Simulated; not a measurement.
With the unnamed program at the LDA level (PAW), SiC in the wurtzite structure (P6_3mc) relaxes to a = 3.056 Å, c = 5.016 Å. Si has 4 nearest neighbours from 1.87 Å (tetrahedral); C has 4 nearest neighbours from 1.87 Å (tetrahedral). Its formation energy from the elements is -0.28 eV/atom, with no fitted shifts.

It is gapped at this level: 2.13 eV (indirect). The valence maximum lies at Γ and the conduction minimum at K (2 equivalent valleys). The electron mass is 0.26, 0.43, 0.43 mₑ (principal values).

The bulk modulus is 230 GPa. The relaxed-ion elastic constants in GPa are C11 = 521, C12 = 115, C13 = 59.4, C33 = 564, C44 = 155. The elastic constants imply a Debye temperature near 1150 K. Perturbation theory gives ε∞ = 6.89 (xx = yy), 7.24 (zz). Letting the ions move raises it to ε0 = 10.2 (xx = yy), 11.3 (zz). Born charges are Si +2.76, C -2.76 e. The phonon dispersion is stable (no imaginary branch). Without the LO–TO term the highest mode at Γ lies at 841 cm⁻¹.

Measured, for comparison: gap (eV) 3.33 [temperature not stated; as given in Daiki Deguchi, Kazunori Sato, Hiori Kino et al., Japanese Journal of Applied Physics (2016), arXiv:1512.06930] against 2.13; a (Å) 3.076 [room temperature; as given in Beate Paulus, Fa-Jian Shi, Hermann Stoll, Journal of Physics Condensed Matter (1997), arXiv:cond-mat/9701136] against 3.056; c (Å) 5.048 [room temperature; as given in Beate Paulus, Fa-Jian Shi, Hermann Stoll, Journal of Physics Condensed Matter (1997), arXiv:cond-mat/9701136] against 5.016. The calculation is for a static lattice.

The LDA relaxation kept the symmetry of its start. The references are the lowest solids computed at this level, not always the standard phases.

Potentials: the later of the program's two PAW sets.
